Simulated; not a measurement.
**C²⁺ in [He] 2s2: an all-electron calculation**

Wanted: eigenvalues, radial structure and energy terms of the carbon ion C2+.

Method: Dirac Kohn-Sham, HCTH/407, spin-unpolarised, spherical densities, finite nucleus. Code: a radial shooting solver on a logarithmic mesh, Libxc functionals.

### 1 The system

- element: carbon (Z = 6)
- charge: +2
- electrons: 4
- configuration: [He] 2s2
- nuclear rms radius: 2.4702 fm

Outer shells as boxes (Hund's rule):

C²⁺
```
[He] core
2s [↑↓]
```

### 2 The run

Settings of this run:

```text
Z 6
configuration [He] 2s2
relativity Dirac
functional hcth_407
spin unpolarised
j_filling energy
nucleus finite rms 2.4702 fm
c 137.035999084
```

Q: Predict the outcome of this run.

As calculated:

```
                        quantity                   value
                    total energy       -36.51192 hartree
exchange-correlation share of it                 12.05 %
                            −T/E                  0.9966
          highest occupied level       2s1/2, -40.607 eV
    most extended occupied level  2s1/2, <r> = 1.36 bohr
 radius at density 0.001 e/bohr³               2.80 bohr
    maxima of the radial density                       2
         ionisation energy, NIST        47.888 (exp.) eV
```

**Reading.** 2 principal shells are occupied and 2 maxima appear in the radial density. The top level binds by 40.607 eV, 85 % of the NIST ionisation energy of 47.888 eV; the potential of a semilocal functional falls off too fast, so its top eigenvalue is too shallow. 

**Sources of the measured values.**

From NIST: ionisation energy of C²⁺ 47.8878 eV.

Run time: the run behind this took 0.04 s of wall time on one thread (processor not recorded).
